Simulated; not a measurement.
# PHS (singlet): correlated methods under varied settings at distance P1–S2 = 2.154 Å

What do other methods and options give for PHS (singlet) at this geometry, and how long do they take?

Program: an electronic-structure code, Gaussian basis. Level of theory: the settings change from run to run. These are calculated values, not measurements.

30 further runs of the same task are left out: 2 for a mislabelled method, 2 for a known fault of the program, 22 that didn't finish, 4 set aside as unsound or not needed.

### 1 The geometry

The geometry derives from a PBE0/def2-TZVP stationary point (not a proven minimum). One bond is set to the value named and the two fragments are kept rigid.

3 atoms, charge 0, spin multiplicity 1.

Atoms are counted from 1 here; the program's logs count them from 0.

Bond lengths: P1–S2 2.154 Å, S2–H3 1.372 Å. Angles: P1–S2–H3 106.9°.

### 2 CASSCF(4,4)/cc-pVDZ

Input file in.yaml:

```yaml
crystal:
  periodic: [false, false, false]
  atoms:
    - {symbol: P, position_ang: [0.000000, 0.043399, 1.117930]}
    - {symbol: S, position_ang: [0.000000, -0.079900, -1.032538]}
    - {symbol: H, position_ang: [0.000000, 1.208188, -1.506193]}
basis:
  gaussian: {orbitals: cc-pVDZ}
correlation: {active_space: {window: {electrons: 4, orbitals: 4}}}
scf: {lower_state_search: off}
```

Launch:

```console
> dft run in.yaml --threads 1 --pin off --events-out ev --progress --plain --max-ram 2393MiB
```

The log of the run:

```text
Functional definition: HF
  name "HF"
  cite "Fock, Z. Phys. 61, 126 (1930) doi:10.1007/BF01340294"
  parent pbe
  exchange = exact_x
  correlation = 0
these checks for a lower state are left out or cut short: stability, starts, cluster_reference, orbital_swaps, neighbouring_geometries, increment
432 factors; integrals over basis functions are off by at most 1.4e-3 eV
mean field evaluation 1: about -20102.9939 eV, gradient 9.4e0 eV
mean field evaluation 2: about -20102.9974 eV, gradient 9.4e0 eV
mean field evaluation 4: about -20103.5010 eV, gradient 1.0e0 eV
mean field evaluation 8: about -20103.5141 eV, gradient 1.0e-3 eV
mean field -20103.51414607 eV, -738.7905182169 hartree, gradient 1.9e-6 eV, S^2 0.000000; 0 other end points of the search recorded, 0 dependent functions left out
reference -20103.51414607 eV, -738.7905182169 hartree; 16, 16 occupied and 25, 25 virtual orbitals, 432 factors
state -20104.48420873 eV, -738.8261673618 hartree
Total energy: -20104.48420873 eV, -738.8261673618 hartree
Checks for a lower state left out: stability, starts, cluster_reference, orbital_swaps, neighbouring_geometries, increment
```

Run time: 0.36 s. Hardware: 1 thread of Intel Xeon 6975P-C, shared host.

From the report: 36 determinants; active occupations 1.96, 1.95, 0.05, 0.04.

### 3 BCCD on UHF/def2-SVP

Input file in.yaml:

```yaml
crystal:
  periodic: [false, false, false]
  atoms:
    - {symbol: P, position_ang: [0.000000, 0.043399, 1.117930]}
    - {symbol: S, position_ang: [0.000000, -0.079900, -1.032538]}
    - {symbol: H, position_ang: [0.000000, 1.208188, -1.506193]}
basis:
  gaussian: {orbitals: def2-SVP, fitting: {mean_field: def2-universal-jkfit}}
magnetization: {spin_polarized: true, initial_magnetization: 0}
correlation: {method: bccd, electrons: outside_noble_gas, diis_vectors: 1}
accuracy: high
```

Launched as before.

The log of the run, shortened:

```text
Functional definition: HF
  name "HF"
  cite "Fock, Z. Phys. 61, 126 (1930) doi:10.1007/BF01340294"
  parent pbe
[...]
274 factors; integrals over basis functions are off by at most 3.6e-1 eV
[...]
mean field -20097.84426783 eV, -738.5821540346 hartree, gradient 1.6e-8 eV, S^2 0.980135; 12 other end points of the search recorded, 0 dependent functions left out
determinant -20097.84426783 eV, -738.5821540346 hartree, with singles and doubles -20104.43760967 eV, -738.8244548782 hartree
determinant -20097.79798788 eV, -738.5804532777 hartree, with singles and doubles -20104.35317486 eV, -738.8213519561 hartree
determinant -20097.84426783 eV, -738.5821540346 hartree, with singles and doubles -20104.44679408 eV, -738.8247923990 hartree
determinant -20097.79798788 eV, -738.5804532777 hartree, with singles and doubles -20104.37639810 eV, -738.8222053945 hartree
10 core orbitals not correlated: weight in the atoms' cores, before any rotation towards them, 1.000 or more for the frozen orbitals, at most 0.000 for the correlated occupied ones
reference -20097.84426783 eV, -738.5821540346 hartree; 6, 6 occupied and 25, 25 virtual orbitals, 274 factors
second order -5.56866189 eV of doubles, -0.00000000 eV of singles
cycle   1  -6.58135333 eV  change    2.1e-2 eV  update   1.4e-2
[...]
cycle  91  -6.58277121 eV  change  -8.6e-10 eV  update  6.3e-10
WARN: the results are in doubt because among natural orbitals full CI differs from the method by +0.236 eV
Total energy: -20104.42703903 eV, -738.8240664144 hartree
In doubt: among natural orbitals full CI differs from the method by +0.236 eV
```

Run time: 3.6 s. Hardware: 1 thread of Intel Xeon 6975P-C, shared host.

From the report: ⟨S²⟩ of the determinant 0.980 (pure singlet: 0.00); correlation -6.5828 eV; largest double amplitude 0.14. The determinant is far from a pure spin state, so its energy mixes those of several spin states (harmless only where they are near-degenerate, as at dissociation). The program marks this result as in doubt; its last lines say why.

### 4 MP2 on RHF/aug-cc-pVDZ

Input file in.yaml:

```yaml
crystal:
  periodic: [false, false, false]
  atoms:
    - {symbol: P, position_ang: [0.000000, 0.043399, 1.117930]}
    - {symbol: S, position_ang: [0.000000, -0.079900, -1.032538]}
    - {symbol: H, position_ang: [0.000000, 1.208188, -1.506193]}
basis:
  gaussian: {orbitals: aug-cc-pVDZ}
magnetization: {spin_polarized: false}
correlation: {method: mp2, electrons: outside_noble_gas}
accuracy: high
output: {forces: true}
```

Same command.

The log of the run, shortened:

```text
Functional definition: HF
  name "HF"
  cite "Fock, Z. Phys. 61, 126 (1930) doi:10.1007/BF01340294"
  parent pbe
[...]
1185 factors; integrals over basis functions are off by at most 3.6e-9 eV
[...]
mean field -20103.68716519 eV, -738.7968765523 hartree, gradient 2.8e-8 eV, S^2 0.000000; 6 other end points of the search recorded, 0 dependent functions left out; unrestricted orbitals would lower it
[...]
10 core orbitals not correlated: weight in the atoms' cores, before any rotation towards them, 1.000 or more for the frozen orbitals, at most 0.000 for the correlated occupied ones
reference -20103.68716519 eV, -738.7968765523 hartree; 6, 6 occupied and 47, 47 virtual orbitals, 1185 factors
second order -6.72940048 eV of doubles, -0.00000000 eV of singles
[...]
Total energy: -20110.41656568 eV, -739.0441774587 hartree
Atom 0 at     0.000000     0.043399     1.117930 Å, force    -0.000000     0.052624    -2.373628 eV/Å
Atom 1 at     0.000000    -0.079900    -1.032538 Å, force     0.000000     0.033522     2.026885 eV/Å
Atom 2 at     0.000000     1.208188    -1.506193 Å, force    -0.000000    -0.086146     0.346743 eV/Å
Dipole moment:     0.000000     0.180211    -0.174814 e Å
```

Wall time 2.2 s (1 thread of Intel Xeon 6975P-C, shared host).

### 5 CCSDT(Q)/B on RHF/cc-pVDZ

in.yaml: that of step 4 with these lines changed.

```diff
@@ -7,6 +7,5 @@
 basis:
-  gaussian: {orbitals: aug-cc-pVDZ}
+  gaussian: {orbitals: cc-pVDZ}
 magnetization: {spin_polarized: false}
-correlation: {method: mp2, electrons: outside_noble_gas}
-accuracy: high
-output: {forces: true}
+correlation: {method: ccsdt_q_b, electrons: outside_noble_gas}
+scf: {lower_state_search: full}
```

Same command.

The log of the run, shortened:

```text
Functional definition: HF
  name "HF"
  cite "Fock, Z. Phys. 61, 126 (1930) doi:10.1007/BF01340294"
  parent pbe
[...]
776 factors; integrals over basis functions are off by at most 2.1e-7 eV
[...]
mean field -20103.51421527 eV, -738.7905207600 hartree, gradient 2.2e-6 eV, S^2 0.000000; 3 other end points of the search recorded, 0 dependent functions left out; unrestricted orbitals would lower it
determinant -20103.51421527 eV, -738.7905207600 hartree, with singles and doubles -20110.78697517 eV, -739.0577897563 hartree
determinant -20102.28667010 eV, -738.7454093067 hartree, with singles and doubles -20109.46938941 eV, -739.0093693730 hartree
10 core orbitals not correlated: weight in the atoms' cores, before any rotation towards them, 1.000 or more for the frozen orbitals, at most 0.000 for the correlated occupied ones
reference -20103.51421527 eV, -738.7905207600 hartree; 6, 6 occupied and 25, 25 virtual orbitals, 776 factors
second order -6.30161365 eV of doubles, -0.00000000 eV of singles
cycle   1  -6.89249901 eV  change   -5.9e-1 eV  update   1.1e-1
[...]
cycle  23  -7.61135268 eV  change   -7.6e-7 eV  update   5.0e-7
perturbative correction -0.02812578 eV, -0.0010336035 hartree
Total energy: -20111.15369373 eV, -739.0712664151 hartree
```

It took 2.8 s on 1 thread of Intel Xeon 6975P-C, shared host.

From the report: correlation -7.6395 eV; T1 0.032; largest double amplitude 0.19.

### 6 The runs in one table

 † marks a result that the program doubts.

| level | correlated | functions | energy (eV) | time |
| --- | --- | --- | --- | --- |
| CASSCF(4,4)/cc-pVDZ |  | 41 | -20104.4842 | 0.36 s |
| BCCD on UHF/def2-SVP † | outside noble gas | 41 | -20104.4270 | 3.6 s |
| MP2 on RHF/aug-cc-pVDZ | outside noble gas | 63 | -20110.4166 | 2.2 s |
| CCSDT(Q)/B on RHF/cc-pVDZ | outside noble gas | 41 | -20111.1537 | 2.8 s |

### 7 Summary of results

| quantity | value |
| --- | --- |
| runs | 4 |
| quickest | CASSCF(4,4)/cc-pVDZ, 0.36 s |
| slowest | BCCD on UHF/def2-SVP †, 3.6 s |

In words: Total energies in different bases, with other cores or another treatment of relativity can't be set against each other. BCCD on UHF/def2-SVP † took 10 times as long as CASSCF(4,4)/cc-pVDZ; the jobs differ in more than the method.
